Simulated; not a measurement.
Task: Ir (fcc (Cu type), Fm-3m) is relaxed with PBEsol in a plane-wave PAW code. What lattice parameters of the conventional cell result?

Result: a = 3.830 Å.

Measured, for comparison: a (Å) 3.831 [static lattice; 0 K; as given in Daniel Mejia-Rodriguez, S. B. Trickey, Physical review. B. (2018), arXiv:1807.09216] against 3.830. The calculation is for a static lattice.

The PBEsol relaxation kept the symmetry of its start. No spin polarisation was allowed. Scalar-relativistic: spin–orbit coupling is off unless named, which matters more the heavier the elements.

Potentials: the earlier of the program's two PAW sets. The files were generated under PBE; for other functionals the program regenerates the frozen cores, and for LDA and PBEsol the local potential too.
